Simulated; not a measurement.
In PBEsol (plane waves, PAW), MgS in the rock salt structure (Fm-3m) relaxes to a = 5.182 Å. Mg has 6 nearest neighbours from 2.59 Å (octahedral); S has 6 nearest neighbours from 2.59 Å (octahedral). Its formation energy from the elements is -1.49 eV/atom, with no fitted shifts.

The Kohn–Sham gap is 2.73 eV (indirect). The valence maximum lies at Γ and the conduction minimum at X (3 equivalent valleys). HSE06 on the same cell gives 3.83 eV. The electron mass is 0.29, 0.29, 0.53 mₑ (principal values).

The bulk modulus is 781 kbar. The relaxed-ion elastic constants in GPa are C11 = 153, C12 = 40.9, C44 = 54.2. The elastic constants imply a Debye temperature near 574 K. Perturbation theory gives ε∞ = 5.53. Letting the ions move raises it to ε0 = 14.8. Born charges are Mg +2.31, S -2.31 e. The phonon dispersion is stable (no imaginary branch). Without the LO–TO term the highest mode at Γ lies at 7.27 THz.

Measured, for comparison: a (Å) 5.188 [static lattice; 0 K; as given in Tamar Goldzak, Xiao Wang, Hong-Zhou Ye et al., The Journal of Chemical Physics (2022), arXiv:2208.04865] against 5.182; B₀ (GPa) 81.0 [static lattice; 0 K; as given in Tamar Goldzak, Xiao Wang, Hong-Zhou Ye et al., The Journal of Chemical Physics (2022), arXiv:2208.04865] against 78.1; ω_TO (cm⁻¹) 240 [temperature not stated; as given in Artem Chmeruk, Maribel Núñez-Valdez, Applied Physics A (2023), arXiv:2212.11645] against 243. The calculation is for a static lattice.

The PBEsol relaxation kept the symmetry of its start. The references are the lowest solids computed at this level, not always the standard phases.

Potentials: the later of the program's two PAW sets.
